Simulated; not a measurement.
# SiPH (singlet): r2SCAN, PBE0 over a scan of the distance Si1–P2, 6-31G, part 2 of 3

Gaussian basis; 6-31G, all electrons in the functionals. The steps go on from the part before.

## Step 12: r2SCAN, 6.939 Å

Contents of in.yaml:

```yaml
crystal:
  periodic: [false, false, false]
  atoms:
    - {symbol: Si, position_ang: [0.000000, -0.384360, 4.386455]}
    - {symbol: P, position_ang: [0.000000, -0.461744, -2.552113]}
    - {symbol: H, position_ang: [0.000000, 0.846105, -1.834342]}
basis:
  gaussian: {orbitals: 6-31G}
magnetization: {spin_polarized: true, initial_magnetization: 0}
hamiltonian: {xc: {name: r2SCAN}}
```

Started as:

```
dft run in.yaml --threads 1 --pin off --events-out ev --progress --plain --max-ram 4096MiB --backend cpu
```

Standard output, cut to the lines that bear on the results:

```text
Functional definition: r2SCAN
  name "r2SCAN"
  cite "Furness, Kaplan, Ning, Perdew & Sun, J. Phys. Chem. Lett. 11, 8208 (2020) doi:10.1021/acs.jpclett.0c02405"
  cite "Furness, Kaplan, Ning, Perdew & Sun, J. Phys. Chem. Lett. 11, 9248 (2020) doi:10.1021/acs.jpclett.0c03077"
  parent r2scan
[...]
312 factors; integrals over basis functions are off by at most 2.7e-4 eV
[...]
mean field -17174.02231839 eV, -631.1336792305 hartree, gradient 2.9e-6 eV, S^2 2.005814; 8 other end points of the search recorded, 0 dependent functions left out
reference -17174.02233283 eV, -631.1336797612 hartree; 15, 15 occupied and 13, 13 virtual orbitals, 312 factors
Total energy: -17174.02233283 eV, -631.1336797612 hartree
```

Wall time 11 s (1 thread of AMD EPYC 7R13, shared host).

From the report: ⟨S²⟩ of the determinant 2.006 (pure singlet: 0.00). The determinant of r2SCAN (⟨S²⟩ 2.01) is far from a pure spin state, so its energy mixes those of several spin states; that is harmless only where they are near-degenerate.

From 2.045 Å: +67.6 kcal/mol.

## Step 13: PBE0, 1.647 Å

Contents of in.yaml:

```yaml
crystal:
  periodic: [false, false, false]
  atoms:
    - {symbol: Si, position_ang: [0.000000, -0.012167, 0.864817]}
    - {symbol: P, position_ang: [0.000000, -0.030534, -0.782081]}
    - {symbol: H, position_ang: [0.000000, 1.277315, -0.064310]}
basis:
  gaussian: {orbitals: 6-31G}
hamiltonian: {xc: {name: PBE0}}
output: {forces: true, orbitals: {seedname: orbitals}}
```

Same command.

Standard output, cut to the lines that bear on the results:

```text
Functional definition: PBE0
  name "PBE0"
  cite "Adamo & Barone, J. Chem. Phys. 110, 6158 (1999) doi:10.1063/1.478522"
  cite "Perdew, Burke & Ernzerhof, Phys. Rev. Lett. 77, 3865 (1996) doi:10.1103/PhysRevLett.77.3865"
  parent pbe
[...]
312 factors; integrals over basis functions are off by at most 2.6e-4 eV
[...]
reference -17166.69140657 eV, -630.8642731900 hartree; 15, 15 occupied and 13, 13 virtual orbitals, 312 factors
Total energy: -17166.69140657 eV, -630.8642731900 hartree
Atom 0 at     0.000000    -0.012167     0.864817 Å, force    -0.000000    -0.936003    27.555052 eV/Å
Atom 1 at     0.000000    -0.030534    -0.782081 Å, force     0.000000    -0.821001   -26.953707 eV/Å
Atom 2 at     0.000000     1.277315    -0.064310 Å, force     0.000000     1.757004    -0.601345 eV/Å
Dipole moment:     0.000000     0.019119     0.010162 e Å
```

It took 0.52 s on 1 thread of AMD EPYC 7R13, shared host.

## Step 14: PBE0, 1.839 Å

Contents of in.yaml:

```yaml
crystal:
  periodic: [false, false, false]
  atoms:
    - {symbol: Si, position_ang: [0.000000, -0.011027, 0.967037]}
    - {symbol: P, position_ang: [0.000000, -0.031535, -0.871848]}
    - {symbol: H, position_ang: [0.000000, 1.276314, -0.154077]}
basis:
  gaussian: {orbitals: 6-31G}
hamiltonian: {xc: {name: PBE0}}
output: {forces: true, orbitals: {seedname: orbitals}}
```

Same command.

Standard output, cut to the lines that bear on the results:

```text
Functional definition: PBE0
  name "PBE0"
  cite "Adamo & Barone, J. Chem. Phys. 110, 6158 (1999) doi:10.1063/1.478522"
  cite "Perdew, Burke & Ernzerhof, Phys. Rev. Lett. 77, 3865 (1996) doi:10.1103/PhysRevLett.77.3865"
  parent pbe
[...]
312 factors; integrals over basis functions are off by at most 2.6e-4 eV
[...]
reference -17170.23283967 eV, -630.9944184562 hartree; 15, 15 occupied and 13, 13 virtual orbitals, 312 factors
Total energy: -17170.23283967 eV, -630.9944184562 hartree
Atom 0 at     0.000000    -0.011027     0.967037 Å, force    -0.000000    -0.549235    11.142452 eV/Å
Atom 1 at     0.000000    -0.031535    -0.871848 Å, force     0.000000    -0.670297   -10.864789 eV/Å
Atom 2 at     0.000000     1.276314    -0.154077 Å, force     0.000000     1.219532    -0.277663 eV/Å
Dipole moment:    -0.000000    -0.016775     0.109574 e Å
```

Run time: 0.45 s. Hardware: 1 thread of AMD EPYC 7R13, shared host.

## Step 15: PBE0, 2.045 Å

Contents of in.yaml:

```yaml
crystal:
  periodic: [false, false, false]
  atoms:
    - {symbol: Si, position_ang: [0.000000, -0.009804, 1.076668]}
    - {symbol: P, position_ang: [0.000000, -0.032609, -0.968123]}
    - {symbol: H, position_ang: [0.000000, 1.275240, -0.250352]}
basis:
  gaussian: {orbitals: 6-31G}
magnetization: {spin_polarized: true, initial_magnetization: 0}
hamiltonian: {xc: {name: PBE0}}
output: {orbitals: {seedname: orbitals}}
```

Same command.

Standard output, cut to the lines that bear on the results:

```text
Functional definition: PBE0
  name "PBE0"
  cite "Adamo & Barone, J. Chem. Phys. 110, 6158 (1999) doi:10.1063/1.478522"
  cite "Perdew, Burke & Ernzerhof, Phys. Rev. Lett. 77, 3865 (1996) doi:10.1103/PhysRevLett.77.3865"
  parent pbe
[...]
312 factors; integrals over basis functions are off by at most 2.6e-4 eV
[...]
mean field -17171.51593696 eV, -631.0415714118 hartree, gradient 3.4e-5 eV, S^2 0.000000; 1 other end points of the search recorded, 0 dependent functions left out
reference -17171.51595601 eV, -631.0415721120 hartree; 15, 15 occupied and 13, 13 virtual orbitals, 312 factors
Total energy: -17171.51595601 eV, -631.0415721120 hartree
```

Wall time 0.66 s (1 thread of AMD EPYC 7R13, shared host).

From the report: ⟨S²⟩ of the determinant 0.000 (pure singlet: 0.00).

## Step 16: PBE0, 2.262 Å

Contents of in.yaml:

```yaml
crystal:
  periodic: [false, false, false]
  atoms:
    - {symbol: Si, position_ang: [0.000000, -0.008515, 1.192242]}
    - {symbol: P, position_ang: [0.000000, -0.033741, -1.069617]}
    - {symbol: H, position_ang: [0.000000, 1.274108, -0.351846]}
basis:
  gaussian: {orbitals: 6-31G}
magnetization: {spin_polarized: true, initial_magnetization: 0}
hamiltonian: {xc: {name: PBE0}}
output: {forces: true, orbitals: {seedname: orbitals}}
```

The command is unchanged.

Standard output, cut to the lines that bear on the results:

```text
Functional definition: PBE0
  name "PBE0"
  cite "Adamo & Barone, J. Chem. Phys. 110, 6158 (1999) doi:10.1063/1.478522"
  cite "Perdew, Burke & Ernzerhof, Phys. Rev. Lett. 77, 3865 (1996) doi:10.1103/PhysRevLett.77.3865"
  parent pbe
[...]
312 factors; integrals over basis functions are off by at most 2.6e-4 eV
[...]
reference -17171.53487218 eV, -631.0422672683 hartree; 15, 15 occupied and 13, 13 virtual orbitals, 312 factors
Total energy: -17171.53487218 eV, -631.0422672683 hartree
Atom 0 at     0.000000    -0.008515     1.192242 Å, force     0.000000    -0.237119    -1.640686 eV/Å
Atom 1 at     0.000000    -0.033741    -1.069617 Å, force    -0.000000    -0.458530     1.637340 eV/Å
Atom 2 at     0.000000     1.274108    -0.351846 Å, force    -0.000000     0.695648     0.003346 eV/Å
Dipole moment:    -0.000000    -0.015709     0.346432 e Å
```

Wall time 0.88 s (1 thread of AMD EPYC 7R13, shared host).

From the report: ⟨S²⟩ of the determinant 0.000 (pure singlet: 0.00).

From 2.045 Å: -0.4 kcal/mol.

## Step 17: PBE0, 2.518 Å

Contents of in.yaml:

```yaml
crystal:
  periodic: [false, false, false]
  atoms:
    - {symbol: Si, position_ang: [0.000000, -0.006995, 1.328536]}
    - {symbol: P, position_ang: [0.000000, -0.035076, -1.189307]}
    - {symbol: H, position_ang: [0.000000, 1.272773, -0.471536]}
basis:
  gaussian: {orbitals: 6-31G}
magnetization: {spin_polarized: true, initial_magnetization: 0}
hamiltonian: {xc: {name: PBE0}}
output: {forces: true, orbitals: {seedname: orbitals}}
```

The command is unchanged.

Standard output:

```text
Functional definition: PBE0
  name "PBE0"
  cite "Adamo & Barone, J. Chem. Phys. 110, 6158 (1999) doi:10.1063/1.478522"
  cite "Perdew, Burke & Ernzerhof, Phys. Rev. Lett. 77, 3865 (1996) doi:10.1103/PhysRevLett.77.3865"
  parent pbe
  parameter a = 0.25
  parameter kappa = 0.804
  parameter beta = 0.06672455060314922
  exchange = (1 - a)*pbe_x(kappa = kappa, mu = beta*pi^2/3) + a*exact_x
  correlation = pbe_c(beta = beta)
312 factors; integrals over basis functions are off by at most 2.7e-4 eV
mean field evaluation 1: about -17167.5005 eV, gradient 1.8e1 eV
mean field evaluation 2: about -17124.1030 eV, gradient 6.5e1 eV
mean field evaluation 4: about -17170.7474 eV, gradient 3.0e0 eV
mean field evaluation 8: about -17170.8589 eV, gradient 2.1e-1 eV
mean field evaluation 16: about -17170.8593 eV, gradient 7.2e-5 eV
mean field evaluation 32: about -17170.7871 eV, gradient 9.6e-1 eV
mean field -17170.88795399 eV, -631.0184934633 hartree, gradient 1.9e-5 eV, S^2 0.286119; 6 other end points of the search recorded, 0 dependent functions left out
the calculation of the forces begins
reference -17170.88797393 eV, -631.0184941961 hartree; 15, 15 occupied and 13, 13 virtual orbitals, 312 factors
Total energy: -17170.88797393 eV, -631.0184941961 hartree
Atom 0 at     0.000000    -0.006995     1.328536 Å, force    -0.000000    -0.252839    -2.776851 eV/Å
Atom 1 at     0.000000    -0.035076    -1.189307 Å, force     0.000000    -0.262639     2.921086 eV/Å
Atom 2 at     0.000000     1.272773    -0.471536 Å, force    -0.000000     0.515478    -0.144235 eV/Å
Dipole moment:     0.000000     0.019929     0.400426 e Å
```

Run time: 1.7 s. Hardware: 1 thread of AMD EPYC 7R13, shared host.

From the report: ⟨S²⟩ of the determinant 0.286 (pure singlet: 0.00).

From 2.045 Å: +14.5 kcal/mol.

## Step 18: PBE0, 2.759 Å

Contents of in.yaml:

```yaml
crystal:
  periodic: [false, false, false]
  atoms:
    - {symbol: Si, position_ang: [0.000000, -0.005564, 1.456844]}
    - {symbol: P, position_ang: [0.000000, -0.036332, -1.301984]}
    - {symbol: H, position_ang: [0.000000, 1.271517, -0.584213]}
basis:
  gaussian: {orbitals: 6-31G}
magnetization: {spin_polarized: true, initial_magnetization: 0}
hamiltonian: {xc: {name: PBE0}}
output: {orbitals: {seedname: orbitals}}
```

Same command.

Standard output, cut to the lines that bear on the results:

```text
Functional definition: PBE0
  name "PBE0"
  cite "Adamo & Barone, J. Chem. Phys. 110, 6158 (1999) doi:10.1063/1.478522"
  cite "Perdew, Burke & Ernzerhof, Phys. Rev. Lett. 77, 3865 (1996) doi:10.1103/PhysRevLett.77.3865"
  parent pbe
[...]
312 factors; integrals over basis functions are off by at most 2.7e-4 eV
[...]
mean field -17170.26173703 eV, -630.9954804143 hartree, gradient 2.6e-5 eV, S^2 0.706495; 8 other end points of the search recorded, 0 dependent functions left out
reference -17170.26175806 eV, -630.9954811872 hartree; 15, 15 occupied and 13, 13 virtual orbitals, 312 factors
Total energy: -17170.26175806 eV, -630.9954811872 hartree
```

Wall time 2.4 s (1 thread of AMD EPYC 7R13, shared host).

From the report: ⟨S²⟩ of the determinant 0.706 (pure singlet: 0.00). The determinant of PBE0 (⟨S²⟩ 0.71) is far from a pure spin state, so its energy mixes those of several spin states; that is harmless only where they are near-degenerate.

From 2.045 Å: +28.9 kcal/mol.

## Step 19: PBE0, 3.343 Å

Contents of in.yaml:

```yaml
crystal:
  periodic: [false, false, false]
  atoms:
    - {symbol: Si, position_ang: [0.000000, -0.411095, 1.989271]}
    - {symbol: P, position_ang: [0.000000, -0.448377, -1.353521]}
    - {symbol: H, position_ang: [0.000000, 0.859472, -0.635750]}
basis:
  gaussian: {orbitals: 6-31G}
magnetization: {spin_polarized: true, initial_magnetization: 0}
hamiltonian: {xc: {name: PBE0}}
output: {orbitals: {seedname: orbitals}}
```

Same command.

Standard output, cut to the lines that bear on the results:

```text
Functional definition: PBE0
  name "PBE0"
  cite "Adamo & Barone, J. Chem. Phys. 110, 6158 (1999) doi:10.1063/1.478522"
  cite "Perdew, Burke & Ernzerhof, Phys. Rev. Lett. 77, 3865 (1996) doi:10.1103/PhysRevLett.77.3865"
  parent pbe
[...]
312 factors; integrals over basis functions are off by at most 2.7e-4 eV
[...]
mean field -17169.25843240 eV, -630.9586096493 hartree, gradient 6.6e-6 eV, S^2 1.432618; 10 other end points of the search recorded, 0 dependent functions left out
reference -17169.25845570 eV, -630.9586105055 hartree; 15, 15 occupied and 13, 13 virtual orbitals, 312 factors
Total energy: -17169.25845570 eV, -630.9586105055 hartree
```

It took 4.3 s on 1 thread of AMD EPYC 7R13, shared host.

From the report: ⟨S²⟩ of the determinant 1.433 (pure singlet: 0.00). The determinant of PBE0 (⟨S²⟩ 1.43) is far from a pure spin state, so its energy mixes those of several spin states; that is harmless only where they are near-degenerate.

From 2.045 Å: +52.1 kcal/mol.

The fields below are evaluated on a grid from the run's orbitals.

Frontier orbitals at PBE0/6-31G (alpha spin), with the share of their density that lies nearest to each atom:

```
orbital  energy (eV)                    lies on
   HOMO        -6.79  P2 80 %; Si1 11 %; H3 9 %
   LUMO        -3.15                   Si1 93 %
```

ELF in a plane through or near 3 of the atoms.

Ten even steps from '0' (0.00) to '9' (1.00):
```
0000000000000000000000000000
0000000000000000000000000000
0000000012222100000000000000
0000001245555421000000000000
0000024678887732121100000000
0000246888888842344311000000
0001378862248853577533332100
0002478824615744685213554310
0002578826824644761321676520
0002477852235523733871598631
0001356775588612631751698731
0000123457999911242126898631
0000011248999930133368887520
0000000148999940012367775410
0000000047999930000123432100
0000000026999820000001111000
0000000001455300000000000000
0000000000000000000000000000
0000000000000000000000000000
0000000000000000000000000000
```
The map spans 9.3 Å across and 6.7 Å up, centred on the molecule. Atoms in the plane (x, y in Å): Si1 (2.0, 0.1), P2 (-1.3, 0.6), H3 (-0.8, -0.8).

log10 of the density (e/Å³) in the same plane.

Ten even steps from ' ' (-4.0) to '@' (1.7):
```
              ..................                        
          ......::::::::::::............                
        ..::::--------------::::::::::::......          
      ....::----==========----------::::::::::......    
    ..::::--====++++++++++======----====------::::::..  
    ..::--====++********++++==================----::....
    ::::--==++****####****++++++++++++++++++++==----::..
  ..::----==++**##%%@@##****++++++++******++++====--::::
  ..::----==++**##@@@@##****++++++****####**++++====--::
  ..::::--==++****####******++++++**##@@@@##**++====--::
    ::::--==++++**********++++++++**##@@%%****++====--::
    ..::::--====++****##****++==++++++******++++====--::
    ....::----==++++**##****======++++++++++++====--::::
      ....::----==++++****++==========++++++====----::::
        ....::::--====++++====--------======------::::..
          ....::----======----::::::----------::::::....
              ..::::::----::::........::::::::::....    
                ......::::......    ..............      
                                                        
                                                        
```
The map spans 9.3 Å across and 6.7 Å up, centred on the molecule. Atoms in the plane (x, y in Å): Si1 (2.0, 0.1), P2 (-1.3, 0.6), H3 (-0.8, -0.8).

On the surface of density 0.002 e/bohr³ the electrostatic potential runs from -0.55 V near P2 to 2.60 V near Si1.

The spin density lies nearest to Si1 48 % (beta excess); P2 46 %.

## Step 20: PBE0, 3.840 Å

Contents of in.yaml:

```yaml
crystal:
  periodic: [false, false, false]
  atoms:
    - {symbol: Si, position_ang: [0.000000, -0.407400, 2.320584]}
    - {symbol: P, position_ang: [0.000000, -0.450224, -1.519177]}
    - {symbol: H, position_ang: [0.000000, 0.857625, -0.801406]}
basis:
  gaussian: {orbitals: 6-31G}
magnetization: {spin_polarized: true, initial_magnetization: 0}
hamiltonian: {xc: {name: PBE0}}
output: {orbitals: {seedname: orbitals}}
```

Launched as before.

Standard output, cut to the lines that bear on the results:

```text
Functional definition: PBE0
  name "PBE0"
  cite "Adamo & Barone, J. Chem. Phys. 110, 6158 (1999) doi:10.1063/1.478522"
  cite "Perdew, Burke & Ernzerhof, Phys. Rev. Lett. 77, 3865 (1996) doi:10.1103/PhysRevLett.77.3865"
  parent pbe
[...]
312 factors; integrals over basis functions are off by at most 2.7e-4 eV
[...]
mean field -17168.92392056 eV, -630.9463165658 hartree, gradient 6.8e-6 eV, S^2 1.790383; 8 other end points of the search recorded, 0 dependent functions left out
reference -17168.92394569 eV, -630.9463174894 hartree; 15, 15 occupied and 13, 13 virtual orbitals, 312 factors
Total energy: -17168.92394569 eV, -630.9463174894 hartree
```

Wall time 3.8 s (1 thread of AMD EPYC 7R13, shared host).

From the report: ⟨S²⟩ of the determinant 1.790 (pure singlet: 0.00). The determinant of PBE0 (⟨S²⟩ 1.79) is far from a pure spin state, so its energy mixes those of several spin states; that is harmless only where they are near-degenerate.

From 2.045 Å: +59.8 kcal/mol.

The fields below are evaluated on a grid from the run's orbitals.

Frontier orbitals at PBE0/6-31G (alpha spin), with the share of their density that lies nearest to each atom:

```
orbital  energy (eV)          lies on
   HOMO        -7.01  P2 87 %; H3 9 %
   LUMO        -2.95         Si1 97 %
```

ELF in a plane through or near 3 of the atoms.

Values, 10 rows by 14 columns:
```
0.00 0.00 0.00 0.00 0.00 0.01 0.00 0.00 0.00 0.00 0.00 0.00 0.00 0.00
0.00 0.00 0.00 0.05 0.20 0.35 0.28 0.05 0.01 0.01 0.00 0.00 0.00 0.00
0.00 0.00 0.05 0.39 0.73 0.82 0.74 0.22 0.06 0.14 0.04 0.01 0.01 0.00
0.00 0.01 0.33 0.80 0.79 0.28 0.86 0.38 0.32 0.72 0.40 0.32 0.28 0.09
0.00 0.02 0.49 0.85 0.22 0.86 0.63 0.22 0.65 0.55 0.57 0.37 0.82 0.44
0.00 0.00 0.28 0.58 0.71 0.77 0.88 0.13 0.58 0.36 0.73 0.48 0.91 0.58
0.00 0.00 0.05 0.15 0.43 0.99 1.00 0.34 0.17 0.47 0.29 0.85 0.81 0.43
0.00 0.00 0.00 0.01 0.30 0.98 0.99 0.27 0.01 0.05 0.12 0.33 0.33 0.08
0.00 0.00 0.00 0.00 0.03 0.48 0.49 0.02 0.00 0.00 0.00 0.02 0.01 0.00
0.00 0.00 0.00 0.00 0.00 0.00 0.00 0.00 0.00 0.00 0.00 0.00 0.00 0.00
```
The map spans 9.9 Å across and 6.7 Å up, centred on the molecule. Atoms in the plane (x, y in Å): Si1 (2.4, 0.1), P2 (-1.4, 0.6), H3 (-0.9, -0.7).

On the surface of density 0.002 e/bohr³ the electrostatic potential runs from -0.44 V near P2 to 2.54 V near Si1.

The spin density lies nearest to Si1 48 % (beta excess); P2 46 %; H3 6 %.

(Part 2 of 3 ends here.)
